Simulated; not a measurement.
# BH5SSi: a spread of methods and bases

How do the results and run time of BH5SSi respond when the settings are drawn wide?

Method: the settings change from run to run; program: unnamed code, Gaussian basis.

1 further run of the same task is left out (it didn't finish). Runs told in other sessions of the task aren't counted.

**1. The geometry**

The geometry comes from an earlier relaxation with PBE0-D4 in a triple-zeta def2 set; it is a stationary point, not always the lowest conformer.

SMILES `[SiH3]BS`, 8 atoms, charge 0, spin multiplicity 1.

Atoms are counted from 1 here; the program's logs count them from 0.

Bond lengths: Si1–B2 2.010 Å, Si1–H4 1.489 Å, Si1–H5 1.490 Å, Si1–H6 1.490 Å, B2–S3 1.763 Å, B2–H7 1.193 Å, S3–H8 1.347 Å. Angles: B2–Si1–H4 112.9°, B2–Si1–H5 109.7°, B2–Si1–H6 109.7°, H4–Si1–H5 108.4°, H4–Si1–H6 108.4°, H5–Si1–H6 107.6°, Si1–B2–S3 118.6°, Si1–B2–H7 122.0°, S3–B2–H7 119.5°, B2–S3–H8 100.4°.

As a file:

```
Si   -0.6246    0.8649   -0.6803
B     0.5247   -0.2673    0.5181
S     0.3645   -2.0204    0.4295
H    -1.5258    0.0585   -1.5485
H     0.2390    1.7086   -1.5541
H    -1.4621    1.7804    0.1452
H     1.3060    0.2129    1.2812
H     1.2706   -2.3948    1.3531
```

**2. PBE-QIDH/def2-SVP**

This run has charge -1, multiplicity 2, high accuracy.

Input file in.yaml:

```yaml
crystal:
  periodic: [false, false, false]
  atoms:
    - {symbol: Si, position_ang: [-0.624635, 0.864869, -0.680343]}
    - {symbol: B, position_ang: [0.524660, -0.267269, 0.518092]}
    - {symbol: S, position_ang: [0.364528, -2.020361, 0.429542]}
    - {symbol: H, position_ang: [-1.525842, 0.058541, -1.548517]}
    - {symbol: H, position_ang: [0.238992, 1.708620, -1.554077]}
    - {symbol: H, position_ang: [-1.462127, 1.780393, 0.145240]}
    - {symbol: H, position_ang: [1.305985, 0.212926, 1.281190]}
    - {symbol: H, position_ang: [1.270640, -2.394819, 1.353072]}
basis:
  gaussian: {orbitals: def2-SVP}
total_charge: -1
magnetization: {spin_polarized: true, initial_magnetization: 1}
hamiltonian: {xc: {name: PBE-QIDH}}
accuracy: high
```

On the command line:

```bash
> dft run in.yaml --threads 2 --pin off --events-out ev --progress --plain --max-ram 4352MiB
```

The log of the run:

```text
Functional definition: PBE-QIDH
  name "PBE-QIDH"
  cite "Brémond, Sancho-García, Pérez-Jiménez & Adamo, J. Chem. Phys. 141, 031101 (2014) doi:10.1063/1.4890314"
  cite "Perdew, Burke & Ernzerhof, Phys. Rev. Lett. 77, 3865 (1996) doi:10.1103/PhysRevLett.77.3865"
  parameter a = 3^(-1/3)
  parameter c = 1/3
  exchange = (1 - a)*pbe_x + a*exact_x
  correlation = (1 - c)*pbe_c + c*(mp2_os + mp2_ss)
1650 factors; integrals over basis functions are off by at most 4.0e-9 eV
mean field evaluation 1: about -19445.6659 eV, gradient 1.1e1 eV
mean field evaluation 2: about -19445.7267 eV, gradient 1.1e1 eV
mean field evaluation 4: about -19446.7713 eV, gradient 1.5e0 eV
mean field evaluation 8: about -19446.7979 eV, gradient 1.9e-1 eV
mean field evaluation 16: about -19446.7990 eV, gradient 3.2e-4 eV
mean field -19446.79895580 eV, -714.6566801119 hartree, gradient 9.6e-8 eV, S^2 0.757429; 0 other end points of the search recorded, 0 dependent functions left out
11 core orbitals not correlated: weight in the atoms' cores, before any rotation towards them, 1.000 or more for the frozen orbitals, at most 0.000 for the correlated occupied ones
reference -19446.79895683 eV, -714.6566801498 hartree; 10, 9 occupied and 54, 55 virtual orbitals, 1650 factors
second order -10.40170343 eV of doubles, -0.00000000 eV of singles
Total energy: -19450.26619131 eV, -714.7840986666 hartree
```

Wall time 7 s (2 threads of Arm Neoverse V1, shared host).

⟨S²⟩ 0.757.

**3. BLYP/cc-pVTZ**

This run has atoms shaken by 0.08 Å, D3(BJ) dispersion.

Input file in.yaml:

```yaml
crystal:
  periodic: [false, false, false]
  atoms:
    - {symbol: Si, position_ang: [-0.664084, 0.735777, -0.607936]}
    - {symbol: B, position_ang: [0.515296, -0.363363, 0.637174]}
    - {symbol: S, position_ang: [0.325621, -1.930605, 0.409345]}
    - {symbol: H, position_ang: [-1.461489, 0.093905, -1.452315]}
    - {symbol: H, position_ang: [0.208797, 1.593052, -1.579729]}
    - {symbol: H, position_ang: [-1.424781, 1.775983, 0.202571]}
    - {symbol: H, position_ang: [1.255814, 0.241606, 1.132731]}
    - {symbol: H, position_ang: [1.313471, -2.412326, 1.332819]}
basis:
  gaussian: {orbitals: cc-pVTZ}
hamiltonian: {xc: {name: BLYP}, dispersion: d3bj}
```

The command is unchanged.

The log of the run:

```text
Functional definition: BLYP
  name "BLYP"
  cite "Becke, Phys. Rev. A 38, 3098 (1988) doi:10.1103/PhysRevA.38.3098"
  cite "Lee, Yang & Parr, Phys. Rev. B 37, 785 (1988) doi:10.1103/PhysRevB.37.785"
  parameter beta = 0.0042
  parameter a = 0.04918
  parameter b = 0.132
  parameter c = 0.2533
  parameter d = 0.349
  exchange = b88_x(beta = beta)
  correlation = lyp_c(a = a, b = b, c = c, d = d)
1055 factors; their error is unknown
mean field evaluation 1: about -19463.5057 eV, gradient 4.5e1 eV
mean field evaluation 2: about -19452.4121 eV, gradient 6.9e1 eV
mean field evaluation 4: about -19469.8141 eV, gradient 4.9e0 eV
mean field evaluation 8: about -19469.8858 eV, gradient 4.9e-2 eV
mean field evaluation 16: about -19469.8417 eV, gradient 2.8e-5 eV
mean field -19469.84173056 eV, -715.5034864655 hartree, gradient 2.8e-5 eV, S^2 0.000000; 0 other end points of the search recorded, 0 dependent functions left out
reference -19469.84208392 eV, -715.5034994512 hartree; 20, 20 occupied and 148, 148 virtual orbitals, 1055 factors
Total energy: -19470.20901803 eV, -715.5169840311 hartree
```

Run time: 1.9 s. Hardware: 2 threads of Arm Neoverse V1, shared host.

**4. B2PLYP/STO-3G**

Input file in.yaml:

```yaml
crystal:
  periodic: [false, false, false]
  atoms:
    - {symbol: Si, position_ang: [-0.624635, 0.864869, -0.680343]}
    - {symbol: B, position_ang: [0.524660, -0.267269, 0.518092]}
    - {symbol: S, position_ang: [0.364528, -2.020361, 0.429542]}
    - {symbol: H, position_ang: [-1.525842, 0.058541, -1.548517]}
    - {symbol: H, position_ang: [0.238992, 1.708620, -1.554077]}
    - {symbol: H, position_ang: [-1.462127, 1.780393, 0.145240]}
    - {symbol: H, position_ang: [1.305985, 0.212926, 1.281190]}
    - {symbol: H, position_ang: [1.270640, -2.394819, 1.353072]}
basis:
  gaussian: {orbitals: STO-3G}
hamiltonian: {xc: {name: B2PLYP}}
output: {forces: true}
```

Launched as before.

The log of the run, cut to the lines that bear on the results:

```text
Functional definition: B2PLYP
  name "B2PLYP"
  cite "Grimme, J. Chem. Phys. 124, 034108 (2006) doi:10.1063/1.2148954"
  cite "Becke, Phys. Rev. A 38, 3098 (1988) doi:10.1103/PhysRevA.38.3098"
  cite "Lee, Yang & Parr, Phys. Rev. B 37, 785 (1988) doi:10.1103/PhysRevB.37.785"
[...]
324 factors; integrals over basis functions are off by at most 4.4e-5 eV
[...]
mean field -19240.29813943 eV, -707.0679150814 hartree, gradient 1.3e-6 eV, S^2 0.000000; 0 other end points of the search recorded, 0 dependent functions left out
11 core orbitals not correlated: weight in the atoms' cores, before any rotation towards them, 1.000 or more for the frozen orbitals, at most 0.000 for the correlated occupied ones
reference -19240.29824788 eV, -707.0679190669 hartree; 9, 9 occupied and 8, 8 virtual orbitals, 324 factors
second order -3.95679001 eV of doubles, -0.00000000 eV of singles
[...]
Total energy: -19241.36658118 eV, -707.1071795917 hartree
Atom 0 at    -0.624635     0.864869    -0.680343 Å, force    -0.002379     0.360535    -0.016947 eV/Å
Atom 1 at     0.524660    -0.267269     0.518092 Å, force    -0.115111    -0.046444    -0.114871 eV/Å
Atom 2 at     0.364528    -2.020361     0.429542 Å, force    -0.239671     0.592815    -0.264006 eV/Å
Atom 3 at    -1.525842     0.058541    -1.548517 Å, force     0.698223     0.661310     0.671135 eV/Å
Atom 4 at     0.238992     1.708620    -1.554077 Å, force    -0.756066    -0.644600     0.634011 eV/Å
Atom 5 at    -1.462127     1.780393     0.145240 Å, force     0.606138    -0.701986    -0.727295 eV/Å
Atom 6 at     1.305985     0.212926     1.281190 Å, force    -0.483121    -0.259940    -0.472901 eV/Å
Atom 7 at     1.270640    -2.394819     1.353072 Å, force     0.291986     0.038310     0.290875 eV/Å
Dipole moment:     0.138172    -0.240865     0.148392 e Å
```

Run time: 1.2 s. Hardware: 2 threads of Arm Neoverse V1, shared host.

Largest force 1.179 eV/Å, dipole 1.51 D.

**5. B97M-V/x2c-TZVPPall**

Edit in.yaml of step 4 so:

```diff
@@ -12,4 +12,3 @@
 basis:
-  gaussian: {orbitals: STO-3G}
-hamiltonian: {xc: {name: B2PLYP}}
-output: {forces: true}
+  gaussian: {orbitals: x2c-TZVPPall}
+hamiltonian: {xc: {name: B97M-V}}
```

The command is unchanged.

The log of the run, cut to the lines that bear on the results:

```text
Functional definition: B97M-V
  name "B97M-V"
  cite "Mardirossian & Head-Gordon, J. Chem. Phys. 142, 074111 (2015) doi:10.1063/1.4907719"
  cite "Becke, J. Chem. Phys. 107, 8554 (1997) doi:10.1063/1.475007"
  cite "Vydrov & Van Voorhis, J. Chem. Phys. 133, 244103 (2010) doi:10.1063/1.3521275"
  # Of w^i u^j: cxij and so on, Table III.
[...]
  gx(w, u) = cx00 + cx01*u + cx02*u^2 + (cx10 + cx11*u)*w
  gss(w, u) = css00 + css02*u^2 + css10*w + (css32*w^3 + css42*w^4)*u^2
  gos(w, u) = cos00 + cos01*u + cos03*u^3 + cos10*w + cos32*w^3*u^2
[...]
      + integral(e_c_pw_mod_opposite_spin*gos(b97_w_opposite, b97_u_opposite)) + vv10(b, c)
1059 factors; their error is unknown
[...]
mean field -19513.27372317 eV, -717.0995827544 hartree, gradient 1.9e-5 eV, S^2 0.000000; 0 other end points of the search recorded, 0 dependent functions left out
reference -19513.27378553 eV, -717.0995850461 hartree; 20, 20 occupied and 165, 165 virtual orbitals, 1059 factors
Total energy: -19513.27378553 eV, -717.0995850461 hartree
Relativity: scalar
```

Run time: 10 s. Hardware: 2 threads of Arm Neoverse V1, shared host.

**6. wB97X-V/def2-TZVP**

Set apart from the defaults: unrestricted orbitals, atoms shaken by 0.15 Å.

Input file in.yaml:

```yaml
crystal:
  periodic: [false, false, false]
  atoms:
    - {symbol: Si, position_ang: [-0.492649, 0.510949, -0.665336]}
    - {symbol: B, position_ang: [0.584619, -0.409246, 0.467797]}
    - {symbol: S, position_ang: [0.516458, -2.058086, 0.553656]}
    - {symbol: H, position_ang: [-1.694270, 0.108214, -1.636359]}
    - {symbol: H, position_ang: [0.511839, 1.768563, -1.590674]}
    - {symbol: H, position_ang: [-1.686539, 1.601389, 0.062603]}
    - {symbol: H, position_ang: [1.261889, 0.467641, 1.252381]}
    - {symbol: H, position_ang: [1.241246, -2.356704, 1.146473]}
basis:
  gaussian: {orbitals: def2-TZVP}
magnetization: {spin_polarized: true, initial_magnetization: 0}
hamiltonian: {xc: {name: wB97X-V}}
```

Same command.

The log of the run, cut to the lines that bear on the results:

```text
Functional definition: wB97X-V
  name "wB97X-V"
  cite "Mardirossian & Head-Gordon, Phys. Chem. Chem. Phys. 16, 9904 (2014) doi:10.1039/C3CP54374A"
  cite "Becke, J. Chem. Phys. 107, 8554 (1997) doi:10.1063/1.475007"
  cite "Vydrov & Van Voorhis, J. Chem. Phys. 133, 244103 (2010) doi:10.1063/1.3521275"
[...]
      + integral(e_c_pw_opposite_spin*poly(b97_u_opposite, cos0, cos1)) + vv10(b, c)
912 factors; their error is unknown
248 factors; integrals over basis functions are off by at most 1.4e-5 eV
[...]
mean field -19462.59871423 eV, -715.2373105247 hartree, gradient 3.7e-5 eV, S^2 0.000000; 0 other end points of the search recorded, 0 dependent functions left out
reference -19462.59871211 eV, -715.2373104468 hartree; 20, 20 occupied and 115, 115 virtual orbitals, 912 factors
Total energy: -19462.59871211 eV, -715.2373104468 hartree
```

Wall time 11 s (2 threads of Arm Neoverse V1, shared host); peak memory 0.43 GiB.

⟨S²⟩ 0.000.

**7. B2GP-PLYP/def2-mTZVPP**

Input file in.yaml:

```yaml
crystal:
  periodic: [false, false, false]
  atoms:
    - {symbol: Si, position_ang: [-0.624635, 0.864869, -0.680343]}
    - {symbol: B, position_ang: [0.524660, -0.267269, 0.518092]}
    - {symbol: S, position_ang: [0.364528, -2.020361, 0.429542]}
    - {symbol: H, position_ang: [-1.525842, 0.058541, -1.548517]}
    - {symbol: H, position_ang: [0.238992, 1.708620, -1.554077]}
    - {symbol: H, position_ang: [-1.462127, 1.780393, 0.145240]}
    - {symbol: H, position_ang: [1.305985, 0.212926, 1.281190]}
    - {symbol: H, position_ang: [1.270640, -2.394819, 1.353072]}
basis:
  gaussian: {orbitals: def2-mTZVPP}
hamiltonian: {xc: {name: B2GP-PLYP}}
output: {forces: true}
```

The command is unchanged.

The log of the run, cut to the lines that bear on the results:

```text
Functional definition: B2GP-PLYP
  name "B2GP-PLYP"
  cite "Karton, Tarnopolsky, Lamère, Schatz & Martin, J. Phys. Chem. A 112, 12868 (2008) doi:10.1021/jp801805p"
  cite "Becke, Phys. Rev. A 38, 3098 (1988) doi:10.1103/PhysRevA.38.3098"
  cite "Lee, Yang & Parr, Phys. Rev. B 37, 785 (1988) doi:10.1103/PhysRevB.37.785"
[...]
915 factors; integrals over basis functions are off by at most 1.2e-3 eV
[...]
mean field -19456.54649395 eV, -715.0148955318 hartree, gradient 2.7e-6 eV, S^2 0.000000; 0 other end points of the search recorded, 0 dependent functions left out
11 core orbitals not correlated: weight in the atoms' cores, before any rotation towards them, 1.000 or more for the frozen orbitals, at most 0.000 for the correlated occupied ones
reference -19456.54661755 eV, -715.0149000739 hartree; 9, 9 occupied and 78, 78 virtual orbitals, 915 factors
second order -10.92782068 eV of doubles, -0.00000000 eV of singles
[...]
Total energy: -19460.48063299 eV, -715.1594724749 hartree
Atom 0 at    -0.624635     0.864869    -0.680343 Å, force    -0.141035     0.209475    -0.149607 eV/Å
Atom 1 at     0.524660    -0.267269     0.518092 Å, force     0.154357     0.349020     0.139265 eV/Å
Atom 2 at     0.364528    -2.020361     0.429542 Å, force     0.070368    -0.322705     0.084327 eV/Å
Atom 3 at    -1.525842     0.058541    -1.548517 Å, force     0.138571     0.117125     0.133774 eV/Å
Atom 4 at     0.238992     1.708620    -1.554077 Å, force    -0.137419    -0.127917     0.124575 eV/Å
Atom 5 at    -1.462127     1.780393     0.145240 Å, force     0.118854    -0.138678    -0.131912 eV/Å
Atom 6 at     1.305985     0.212926     1.281190 Å, force    -0.135142    -0.099442    -0.130953 eV/Å
Atom 7 at     1.270640    -2.394819     1.353072 Å, force    -0.068554     0.013122    -0.069469 eV/Å
Dipole moment:     0.174810    -0.128151     0.180476 e Å
```

It took 4.6 s on 2 threads of Arm Neoverse V1, shared host.

Largest force 0.406 eV/Å, dipole 1.35 D.

**8. B97M-V/aug-cc-pVDZ**

Edit in.yaml of step 7 so:

```diff
@@ -12,4 +12,4 @@
 basis:
-  gaussian: {orbitals: def2-mTZVPP}
-hamiltonian: {xc: {name: B2GP-PLYP}}
+  gaussian: {orbitals: aug-cc-pVDZ}
+hamiltonian: {xc: {name: B97M-V}}
 output: {forces: true}
```

Same command.

The log of the run, cut to the lines that bear on the results:

```text
Functional definition: B97M-V
  name "B97M-V"
  cite "Mardirossian & Head-Gordon, J. Chem. Phys. 142, 074111 (2015) doi:10.1063/1.4907719"
  cite "Becke, J. Chem. Phys. 107, 8554 (1997) doi:10.1063/1.475007"
  cite "Vydrov & Van Voorhis, J. Chem. Phys. 133, 244103 (2010) doi:10.1063/1.3521275"
  # Of w^i u^j: cxij and so on, Table III.
[...]
  gx(w, u) = cx00 + cx01*u + cx02*u^2 + (cx10 + cx11*u)*w
  gss(w, u) = css00 + css02*u^2 + css10*w + (css32*w^3 + css42*w^4)*u^2
  gos(w, u) = cos00 + cos01*u + cos03*u^3 + cos10*w + cos32*w^3*u^2
[...]
      + integral(e_c_pw_mod_opposite_spin*gos(b97_w_opposite, b97_u_opposite)) + vv10(b, c)
1192 factors; their error is unknown
[...]
mean field -19466.55600970 eV, -715.3827384508 hartree, gradient 8.6e-5 eV, S^2 0.000000; 0 other end points of the search recorded, 0 dependent functions left out
[...]
reference -19466.55611608 eV, -715.3827423605 hartree; 20, 20 occupied and 102, 102 virtual orbitals, 1192 factors
Total energy: -19466.55611608 eV, -715.3827423605 hartree
Atom 0 at    -0.624635     0.864869    -0.680343 Å, force     0.108324    -0.132426     0.114503 eV/Å
Atom 1 at     0.524660    -0.267269     0.518092 Å, force    -0.014891     0.241357    -0.025890 eV/Å
Atom 2 at     0.364528    -2.020361     0.429542 Å, force    -0.210334    -0.257836    -0.199656 eV/Å
Atom 3 at    -1.525842     0.058541    -1.548517 Å, force    -0.111082    -0.081151    -0.107822 eV/Å
Atom 4 at     0.238992     1.708620    -1.554077 Å, force     0.088357     0.111847    -0.105624 eV/Å
Atom 5 at    -1.462127     1.780393     0.145240 Å, force    -0.101046     0.119876     0.083106 eV/Å
Atom 6 at     1.305985     0.212926     1.281190 Å, force     0.069032     0.065401     0.066818 eV/Å
Atom 7 at     1.270640    -2.394819     1.353072 Å, force     0.171641    -0.067068     0.174564 eV/Å
Dipole moment:     0.188438    -0.154211     0.195191 e Å
```

Wall time 10 s (2 threads of Arm Neoverse V1, shared host).

Largest force 0.388 eV/Å, dipole 1.50 D.

**9. B97/aug-pcseg-2**

Edit in.yaml of step 8 so:

```diff
@@ -12,4 +12,4 @@
 basis:
-  gaussian: {orbitals: aug-cc-pVDZ}
-hamiltonian: {xc: {name: B97M-V}}
+  gaussian: {orbitals: aug-pcseg-2}
+hamiltonian: {xc: {name: B97}}
 output: {forces: true}
```

Launched as before.

The log of the run, cut to the lines that bear on the results:

```text
Functional definition: B97
  name "B97"
  cite "Becke, J. Chem. Phys. 107, 8554 (1997) doi:10.1063/1.475007"
[...]
      + integral(e_c_pw_opposite_spin*poly(b97_u_opposite, cos0, cos1, cos2))
1180 factors; their error is unknown
[...]
mean field -19469.53460028 eV, -715.4921996357 hartree, gradient 4.6e-5 eV, S^2 0.000000; 0 other end points of the search recorded, 0 dependent functions left out
[...]
reference -19469.53464035 eV, -715.4922011084 hartree; 20, 20 occupied and 241, 241 virtual orbitals, 1180 factors
Total energy: -19469.53464035 eV, -715.4922011084 hartree
Atom 0 at    -0.624635     0.864869    -0.680343 Å, force    -0.073788     0.098162    -0.077589 eV/Å
Atom 1 at     0.524660    -0.267269     0.518092 Å, force     0.097915     0.262779     0.086293 eV/Å
Atom 2 at     0.364528    -2.020361     0.429542 Å, force    -0.033718    -0.295616    -0.021110 eV/Å
Atom 3 at    -1.525842     0.058541    -1.548517 Å, force     0.011542     0.019049     0.010732 eV/Å
Atom 4 at     0.238992     1.708620    -1.554077 Å, force    -0.017770    -0.009365     0.010084 eV/Å
Atom 5 at    -1.462127     1.780393     0.145240 Å, force     0.009455    -0.010472    -0.017576 eV/Å
Atom 6 at     1.305985     0.212926     1.281190 Å, force    -0.030687    -0.022059    -0.029497 eV/Å
Atom 7 at     1.270640    -2.394819     1.353072 Å, force     0.037052    -0.042477     0.038662 eV/Å
Dipole moment:     0.165220    -0.126249     0.170776 e Å
```

It took 16 s on 2 threads of Arm Neoverse V1, shared host; peak memory 0.72 GiB.

Largest force 0.298 eV/Å, dipole 1.29 D.

**10. wPBEh/6-31++G****

Options: unrestricted orbitals, relativity set to none, high accuracy.

Edit in.yaml of step 9 so:

```diff
@@ -12,4 +12,6 @@
 basis:
-  gaussian: {orbitals: aug-pcseg-2}
-hamiltonian: {xc: {name: B97}}
+  gaussian: {orbitals: "6-31++G**"}
+magnetization: {spin_polarized: true, initial_magnetization: 0}
+hamiltonian: {xc: {name: wPBEh}, pseudopotentials: {relativity: none}}
+accuracy: high
 output: {forces: true}
```

Launched as before.

The log of the run, cut to the lines that bear on the results:

```text
Functional definition: wPBEh
  name "wPBEh"
  cite "Heyd, Scuseria & Ernzerhof, J. Chem. Phys. 118, 8207 (2003) doi:10.1063/1.1564060"
  cite "Krukau, Vydrov, Izmaylov & Scuseria, J. Chem. Phys. 125, 224106 (2006) doi:10.1063/1.2404663"
  cite "Heyd & Scuseria, J. Chem. Phys. 120, 7274 (2004) doi:10.1063/1.1668634"
  cite "Ernzerhof & Perdew, J. Chem. Phys. 109, 3313 (1998) doi:10.1063/1.476928"
  cite "Perdew, Burke & Ernzerhof, Phys. Rev. Lett. 77, 3865 (1996) doi:10.1103/PhysRevLett.77.3865"
  parent pbe
[...]
1965 factors; integrals over basis functions are off by at most 3.8e-9 eV
133 factors; integrals over basis functions are off by at most 9.4e-10 eV
[...]
mean field -19462.80971683 eV, -715.2450647274 hartree, gradient 9.1e-9 eV, S^2 0.000000; 0 other end points of the search recorded, 0 dependent functions left out
[...]
reference -19462.80972365 eV, -715.2450649779 hartree; 20, 20 occupied and 75, 75 virtual orbitals, 1965 factors
Total energy: -19462.80972365 eV, -715.2450649779 hartree
Atom 0 at    -0.624635     0.864869    -0.680343 Å, force    -0.025970     0.042802    -0.027362 eV/Å
Atom 1 at     0.524660    -0.267269     0.518092 Å, force     0.030214     0.191536     0.021379 eV/Å
Atom 2 at     0.364528    -2.020361     0.429542 Å, force    -0.036364    -0.260827    -0.025193 eV/Å
Atom 3 at    -1.525842     0.058541    -1.548517 Å, force    -0.026993    -0.016425    -0.026355 eV/Å
Atom 4 at     0.238992     1.708620    -1.554077 Å, force     0.015714     0.032423    -0.027442 eV/Å
Atom 5 at    -1.462127     1.780393     0.145240 Å, force    -0.026277     0.034244     0.014043 eV/Å
Atom 6 at     1.305985     0.212926     1.281190 Å, force     0.029625     0.016285     0.029359 eV/Å
Atom 7 at     1.270640    -2.394819     1.353072 Å, force     0.040051    -0.040039     0.041571 eV/Å
Dipole moment:     0.201694    -0.121425     0.207122 e Å
```

Run time: 12 s. Hardware: 2 threads of Arm Neoverse V1, shared host; peak memory 0.45 GiB.

Largest force 0.265 eV/Å, dipole 1.51 D, ⟨S²⟩ 0.000.

**11. All runs side by side**

| level | charge | multiplicity | geometry | functions | energy (eV) | time |
| --- | --- | --- | --- | --- | --- | --- |
| PBE-QIDH/def2-SVP | -1 | 2 | relaxed | 75 | -19450.266 | 7 s |
| BLYP/cc-pVTZ | 0 | 1 | shaken | 168 | -19470.209 | 1.9 s |
| B2PLYP/STO-3G | 0 | 1 | relaxed | 28 | -19241.367 | 1.2 s |
| B97M-V/x2c-TZVPPall | 0 | 1 | relaxed | 185 | -19513.274 | 10 s |
| wB97X-V/def2-TZVP | 0 | 1 | shaken | 135 | -19462.599 | 11 s |
| B2GP-PLYP/def2-mTZVPP | 0 | 1 | relaxed | 98 | -19460.481 | 4.6 s |
| B97M-V/aug-cc-pVDZ | 0 | 1 | relaxed | 122 | -19466.556 | 10 s |
| B97/aug-pcseg-2 | 0 | 1 | relaxed | 261 | -19469.535 | 16 s |
| wPBEh/6-31++G** | 0 | 1 | relaxed | 95 | -19462.810 | 12 s |

**12. What came out**

| quantity | value |
| --- | --- |
| runs | 9 |
| quickest | B2PLYP/STO-3G, 1.2 s |
| slowest | B97/aug-pcseg-2, 16 s |
| spread of total energies, same state and geometry | 271.9 eV |
| dipole, same state and geometry | 1.29 to 1.51 D |

B97/aug-pcseg-2 took 13 times as long as B2PLYP/STO-3G. The jobs differ in tasks and options as well as level. The totals spread over 272 eV; they can't be compared across methods or bases. Some of these runs are scalar-relativistic and others not, which shifts the totals of all-electron atoms past neon by several eV an atom and more; core potentials, where a basis has them, take the core out of the total altogether. At the PBE0-D4/def2-TZVP geometry and in the same state, the sound runs without point charges leave forces up to 1.18 eV/Å (B2PLYP/STO-3G). At that geometry and state the dipole changes by 17 % between the lowest and highest value.
